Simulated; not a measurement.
## Property card for Fe$_{2}$B

Method: DFT PBE, scalar-relativistic, plane waves, PAW.

Cutoff 420 eV; k points 12×12×12 on the computed 6-atom cell (Γ-centred); Gaussian smearing, width 0.10 eV; collinear spin from starting moments 2.06 2.06 2.06 2.06 -0.13 -0.13 μB.

The structure is relaxed at this level of theory with its symmetry kept. Whether it is the stable form of this composition wasn't checked.

Space group I4/mcm (No. 140). a = 5.049 Å, b = 5.049 Å, c = 4.231 Å, α = 90.00°, β = 90.00°, γ = 90.00°
```json
{"atom": "Fe", "site": "8h", "symmetry": "m.2m", "x": "0.6667", "y": "0.1667", "z": "0.0000"}
{"atom": "B", "site": "4a", "symmetry": "422", "x": "0.0000", "y": "0.0000", "z": "0.7500"}
```

| Item | Value |
| --- | --- |
| Space group | I4/mcm (No. 140) |
| Volume per atom | 60.7 bohr³ |
| Formation energy from the elements' standard states (uncorrected) | -0.313 eV/atom |
| Kohn–Sham band gap | none (metal) |
| Density of states at the Fermi level | 4.57 states/eV per cell |
| Löwdin character within 0.5 eV of the Fermi level | Fe 3d 89 % |
| Bulk modulus | 222 GPa |
| Its pressure derivative | 4.2 |
| Bader charges (e) | Fe (4 in the cell) 0.28, B (2 in the cell) -0.56 |
| Total moment | 7.31 μB per cell |
| Site moments (μB; atoms counted from 1 over the whole cell) | Fe (atom 1) 1.87, Fe (atom 2) 1.87, Fe (atom 3) 1.87, Fe (atom 4) 1.87, B (atom 5) -0.12, B (atom 6) -0.12 |

Only this magnetic start was tried.

Run times: 11 of the runs behind this took 0.82 s to 2.5 min of wall time each (median 1.8 min), on 1 to 8 threads of Arm Neoverse V2 (where recorded). For example: PBE fixed-volume relaxation (7 runs), 96 s to 2.5 min each on 2 threads; PBE cell relaxation, 2.3 min on 2 threads. This isn't a like-for-like benchmark. Some hosts were shared with other jobs. The program was a development build.
